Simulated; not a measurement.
ZrB₂ in space group P6/mmm (No. 191; Zr on 1a, B on 2d), PBEsol in a plane-wave PAW code, all energies at zero smearing, with the estimated change up to a 700 eV cutoff added, with one set of potentials and settings (totals compare only within such a set). Cell of 3 atoms (1 Zr, 2 B): -4437.224 eV.

| element | reference phase | E (eV/atom) |
|---|---|---|
| Zr | P6/mmm, 3 atoms in the cell | -4128.6456 |
| B | R-3m, 12 atoms in the cell | -152.6698 |

Formation energy per atom, worked out: (-4437.224 − 1×(-4128.6456) − 2×(-152.6698))/3 = -1.080 eV/atom (-104 kJ per mol of atoms), at 0 K, without zero-point energy or fitted corrections.

Measured, for comparison: ΔH_f (eV/atom) -1.11 [room temperature; 298 K; as given in Amanda Wang, Ryan Kingsbury, Matthew McDermott et al., Scientific Reports (2021), doi:10.1038/s41598-021-94550-5] against -1.08. The calculation is for a static lattice.

Symmetry was held in the PBEsol relaxation; of distortions, only those at the zone centre were tested. The run is not spin-polarised. The references are the lowest solids computed at this level, not always the standard phases.

Potentials: the later of the program's two PAW sets.
